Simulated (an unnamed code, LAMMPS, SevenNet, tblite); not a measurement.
**Rock-salt SrO, lattice parameter a**

Reference value: 5.16 Å (measured, 300 K, no zero-point or thermal correction; as tabulated in Santana et al. (2016), arXiv:1608.06321).

Problem. What do ionic model bush1994, GFN2-xTB, SevenNet-0, LDA, PBE, PBEsol-D3(BJ), r²SCAN-D4, PBE0-D3(BJ), Hartree–Fock give, and how far is each from the reference?

Solution. 
```tsv
level (code)	value (Å)	difference (%)
ionic model bush1994 (shell model, LAMMPS)	5.135	-0.48
GFN2-xTB (tblite)	4.725	-8.43
SevenNet-0	5.208	+0.93
LDA (unnamed code)	5.064	-1.86
PBE (unnamed code)	5.195	+0.68
PBEsol-D3(BJ) (unnamed code)	5.076	-1.63
r²SCAN-D4 (unnamed code)	5.148	-0.23
PBE0-D3(BJ) (unnamed code)	5.102	-1.12
Hartree–Fock (unnamed code)	5.222	+1.20
```

The reference is not for a static lattice or low temperature, so close values are not ranked against it. Off by more than 1.25 %, or 1.75 % on the side where a correction would as a rule narrow the miss (bounds picked here): GFN2-xTB (-8.43 %), LDA (-1.86 %).

The measured value isn't corrected to a static lattice, so vibrations enter the comparison. A static lattice is as a rule a little smaller than the measured one.  GFN2-xTB: the cell moved over 20 % in volume from its start. GFN2-xTB: the method was fitted mainly to molecules. GFN2-xTB: the run uses a supercell at the zone centre in place of a k mesh. Cutoffs and k meshes differ between the levels. The unnamed code's density-functional and Hartree–Fock values are scalar-relativistic unless marked +SOC, with PAW data made under PBE.

Empirical potentials (ionic model bush1994) are fitted to chosen data: where that held the value shown, agreement is built in, and what lay outside the fit can be far off. Machine-learned potentials (SevenNet-0) are trained on DFT data: a solid inside that data is no test of them.

Differences are worked out from the printed values.

The unnamed code is a first-principles code.
